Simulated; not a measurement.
**BSiN (triplet): correlated methods under varied settings at a displaced geometry (v2)**

Aim: run BSiN (triplet) at one geometry under a spread of methods and options, and see what each costs and gives.

The runs use an electronic-structure code, Gaussian basis; the settings change from run to run.

24 further runs of the same task are left out: 10 that didn't finish, 14 set aside as unsound or not needed.

### 1 What is computed

The geometry is a PBE0/def2-TZVP stationary point (not a proven minimum) with its atoms shifted at random (size 0.100 Å).

3 atoms, charge 0, spin multiplicity 3.

Atoms are counted from 1 here; the program's logs count them from 0.

Bond lengths: B1–Si2 1.858 Å, Si2–N3 1.616 Å. Angles: B1–Si2–N3 172.1°.

As a file:

```xyz
3
BNSi
B     0.0844    0.0052    1.7718
Si   -0.0805    0.0136   -0.0789
N    -0.0039   -0.0188   -1.6929
```

### 2 BCCD on ROHF/cc-pVDZ

in.yaml

```yaml
crystal:
  periodic: [false, false, false]
  atoms:
    - {symbol: B, position_ang: [0.084376, 0.005225, 1.771798]}
    - {symbol: Si, position_ang: [-0.080498, 0.013599, -0.078909]}
    - {symbol: N, position_ang: [-0.003878, -0.018825, -1.692889]}
basis:
  gaussian: {orbitals: cc-pVDZ}
magnetization: {spin_polarized: false, initial_magnetization: 2}
correlation: {method: bccd, electrons: outside_noble_gas}
scf: {lower_state_search: light}
```

The run is started by

```
$ dft run in.yaml --threads 1 --pin off --events-out ev --progress --plain --max-ram 2393MiB
```

What it wrote, shortened:

```text
Functional definition: HF
  name "HF"
  cite "Fock, Z. Phys. 61, 126 (1930) doi:10.1007/BF01340294"
  parent pbe
[...]
454 factors; integrals over basis functions are off by at most 1.1e-3 eV
[...]
mean field -10007.92294480 eV, -367.7843846076 hartree, gradient 2.7e-6 eV, S^2 2.000000; 24 other end points of the search recorded, 0 dependent functions left out
[...]
determinant -10007.92294480 eV, -367.7843846076 hartree, with singles and doubles -10017.03927608 eV, -368.1194036030 hartree
determinant -10007.90205268 eV, -367.7836168364 hartree, with singles and doubles -10017.03327310 eV, -368.1191829973 hartree
determinant -10007.58676929 eV, -367.7720303856 hartree, with singles and doubles -10016.78285963 eV, -368.1099804722 hartree
determinant -10007.51595944 eV, -367.7694281716 hartree, with singles and doubles -10016.86041887 eV, -368.1128307218 hartree
determinant -10007.43841080 eV, -367.7665783114 hartree, with singles and doubles -10015.92056655 eV, -368.0782917858 hartree
determinant -10007.06327133 eV, -367.7527921904 hartree, with singles and doubles -10015.58053635 eV, -368.0657959066 hartree
determinant -10007.04134354 eV, -367.7519863590 hartree, with singles and doubles -10015.52252457 eV, -368.0636640129 hartree
determinant -10006.40599710 eV, -367.7286378079 hartree, with singles and doubles -10014.48788614 eV, -368.0256417521 hartree
[...]
determinant -10005.09238034 eV, -367.6803632822 hartree, with singles and doubles -10014.52910068 eV, -368.0271563585 hartree
determinant -10007.92294480 eV, -367.7843846076 hartree, with singles and doubles -10017.05266845 eV, -368.1198957635 hartree
determinant -10007.90205268 eV, -367.7836168364 hartree, with singles and doubles -10017.04565161 eV, -368.1196378994 hartree
determinant -10007.58676929 eV, -367.7720303856 hartree, with singles and doubles -10016.99749569 eV, -368.1178682017 hartree
determinant -10007.51595944 eV, -367.7694281716 hartree, with singles and doubles -10016.99429203 eV, -368.1177504696 hartree
determinant -10006.33424049 eV, -367.7260008012 hartree, with singles and doubles -10016.87401288 eV, -368.1133302922 hartree
determinant -10006.33357597 eV, -367.7259763803 hartree, with singles and doubles -10016.87363825 eV, -368.1133165248 hartree
unrestricted determinant -10009.21054469 eV, -367.8317030307 hartree, S^2 3.1261
7 core orbitals not correlated: weight in the atoms' cores, before any rotation towards them, 1.000 or more for the frozen orbitals, at most 0.000 for the correlated occupied ones
reference -10007.92294480 eV, -367.7843846076 hartree; 7, 5 occupied and 32, 34 virtual orbitals, 454 factors
second order -8.65851122 eV of doubles, -0.04056934 eV of singles
cycle   1  -8.79067496 eV  change    3.4e-1 eV  update   6.7e-2
[...]
cycle  23  -9.01249589 eV  change   -9.6e-6 eV  update   7.9e-6
WARN: the results are in doubt because among natural orbitals full CI differs from the method by -0.247 eV
Total energy: -10016.93544069 eV, -368.1155877225 hartree
In doubt: among natural orbitals full CI differs from the method by -0.247 eV
```

Run time: 22 s. Hardware: 1 thread of Arm Neoverse V2, shared host.

From the report: correlation -9.0125 eV; largest double amplitude 0.13. Mind the lines of doubt at the end of the log.

### 3 CASCI(10,6)/6-31G

Edit in.yaml of step 2 so:

```diff
@@ -7,5 +7,4 @@
 basis:
-  gaussian: {orbitals: cc-pVDZ}
+  gaussian: {orbitals: 6-31G}
 magnetization: {spin_polarized: false, initial_magnetization: 2}
-correlation: {method: bccd, electrons: outside_noble_gas}
-scf: {lower_state_search: light}
+correlation: {active_space: {window: {electrons: 10, orbitals: 6}, fixed_orbitals: true}}
```

The command is unchanged.

What it wrote, shortened:

```text
Functional definition: HF
  name "HF"
  cite "Fock, Z. Phys. 61, 126 (1930) doi:10.1007/BF01340294"
  parent pbe
[...]
398 factors; integrals over basis functions are off by at most 7.9e-5 eV
[...]
mean field -10005.79004358 eV, -367.7060019335 hartree, gradient 2.9e-6 eV, S^2 2.000000; 18 other end points of the search recorded, 0 dependent functions left out
reference -10005.79004358 eV, -367.7060019335 hartree; 14, 12 occupied and 17, 19 virtual orbitals, 398 factors
state -10005.79246645 eV, -367.7060909722 hartree
Total energy: -10005.79246645 eV, -367.7060909722 hartree
```

It took 1.4 s on 1 thread of Arm Neoverse V2, shared host.

From the report: 16 determinants; active occupations 2.00, 2.00, 2.00, 2.00, 1.00, 1.00.

### 4 MP2 on ROHF/cc-pVDZ

Edit in.yaml of step 3 so:

```diff
@@ -7,4 +7,5 @@
 basis:
-  gaussian: {orbitals: 6-31G}
+  gaussian: {orbitals: cc-pVDZ}
 magnetization: {spin_polarized: false, initial_magnetization: 2}
-correlation: {active_space: {window: {electrons: 10, orbitals: 6}, fixed_orbitals: true}}
+correlation: {method: mp2, electrons: outside_noble_gas}
+output: {forces: true}
```

Same command.

What it wrote, shortened:

```text
Functional definition: HF
  name "HF"
  cite "Fock, Z. Phys. 61, 126 (1930) doi:10.1007/BF01340294"
  parent pbe
[...]
454 factors; integrals over basis functions are off by at most 1.1e-3 eV
[...]
mean field -10007.92294480 eV, -367.7843846076 hartree, gradient 2.7e-6 eV, S^2 2.000000; 18 other end points of the search recorded, 0 dependent functions left out
[...]
unrestricted determinant -10009.21054469 eV, -367.8317030306 hartree, S^2 3.1261
7 core orbitals not correlated: weight in the atoms' cores, before any rotation towards them, 1.000 or more for the frozen orbitals, at most 0.000 for the correlated occupied ones
reference -10007.92294480 eV, -367.7843846076 hartree; 7, 5 occupied and 32, 34 virtual orbitals, 454 factors
second order -8.65851122 eV of doubles, -0.04056934 eV of singles
[...]
Total energy: -10016.62202536 eV, -368.1040699216 hartree
Atom 0 at     0.084376     0.005225     1.771798 Å, force    -0.013623     0.036442     2.946935 eV/Å
Atom 1 at    -0.080498     0.013599    -0.078909 Å, force     0.427879    -0.134818    -5.002727 eV/Å
Atom 2 at    -0.003878    -0.018825    -1.692889 Å, force    -0.414255     0.098376     2.055791 eV/Å
Dipole moment:    -0.107134     0.031801     1.083013 e Å
```

It took 3.6 s on 1 thread of Arm Neoverse V2, shared host.

### 5 CCSD(T) on UHF/cc-pVDZ

Edit in.yaml of step 4 so:

```diff
@@ -8,4 +8,3 @@
   gaussian: {orbitals: cc-pVDZ}
-magnetization: {spin_polarized: false, initial_magnetization: 2}
-correlation: {method: mp2, electrons: outside_noble_gas}
-output: {forces: true}
+magnetization: {spin_polarized: true, initial_magnetization: 2}
+correlation: {method: ccsd_t, electrons: all, diis_vectors: 12}
```

Same command.

What it wrote, shortened:

```text
Functional definition: HF
  name "HF"
  cite "Fock, Z. Phys. 61, 126 (1930) doi:10.1007/BF01340294"
  parent pbe
[...]
454 factors; integrals over basis functions are off by at most 1.1e-3 eV
[...]
mean field -10009.21054469 eV, -367.8317030307 hartree, gradient 1.1e-6 eV, S^2 3.126052; 34 other end points of the search recorded, 0 dependent functions left out
determinant -10009.21054469 eV, -367.8317030307 hartree, with singles and doubles -10017.18162668 eV, -368.1246348908 hartree
determinant -10009.19974207 eV, -367.8313060419 hartree, with singles and doubles -10017.18047569 eV, -368.1245925929 hartree
determinant -10009.17096331 eV, -367.8302484418 hartree, with singles and doubles -10017.20336320 eV, -368.1254336931 hartree
determinant -10009.16210865 eV, -367.8299230391 hartree, with singles and doubles -10017.19956919 eV, -368.1252942659 hartree
[...]
determinant -10009.21054469 eV, -367.8317030307 hartree, with singles and doubles -10017.29991221 eV, -368.1289818039 hartree
determinant -10009.19974207 eV, -367.8313060419 hartree, with singles and doubles -10017.29995891 eV, -368.1289835203 hartree
determinant -10009.17096331 eV, -367.8302484418 hartree, with singles and doubles -10017.31826675 eV, -368.1296563210 hartree
determinant -10009.16210865 eV, -367.8299230391 hartree, with singles and doubles -10017.31332690 eV, -368.1294747847 hartree
determinant -10008.30257763 eV, -367.7983358569 hartree, with singles and doubles -10017.32863288 eV, -368.1300372692 hartree
reference -10009.17096331 eV, -367.8302484418 hartree; 14, 12 occupied and 32, 34 virtual orbitals, 454 factors
second order -7.03976669 eV of doubles, -0.00000000 eV of singles
cycle   1  -8.14730368 eV  change   -2.4e-7 eV  update   4.0e-6
perturbative correction -0.55524780 eV, -0.0204049804 hartree
Total energy: -10017.87351479 eV, -368.1500613101 hartree
```

Run time: 56 s. Hardware: 1 thread of Arm Neoverse V2, shared host.

From the report: ⟨S²⟩ of the determinant 2.872 (pure triplet: 2.00); correlation -8.7026 eV; T1 0.061; largest double amplitude 0.12. The determinant is far from a pure spin state, so its energy mixes those of several spin states (harmless only where they are near-degenerate, as at dissociation).

### 6 All runs side by side

 † marks a result that the program doubts.

```csv
level,correlated,functions,energy (eV),time
BCCD on ROHF/cc-pVDZ †,outside noble gas,46,-10016.9354,22 s
"CASCI(10,6)/6-31G",,31,-10005.7925,1.4 s
MP2 on ROHF/cc-pVDZ,outside noble gas,46,-10016.6220,3.6 s
CCSD(T) on UHF/cc-pVDZ,all,46,-10017.8735,56 s
```

### 7 Summary of results

| quantity | value |
| --- | --- |
| runs | 4 |
| quickest | CASCI(10,6)/6-31G, 1.4 s |
| slowest | CCSD(T) on UHF/cc-pVDZ, 56 s |

**Reading.** Total energies in different bases, with other cores or another treatment of relativity can't be set against each other. CCSD(T) on UHF/cc-pVDZ took 39 times as long as CASCI(10,6)/6-31G; the jobs differ in more than the method.
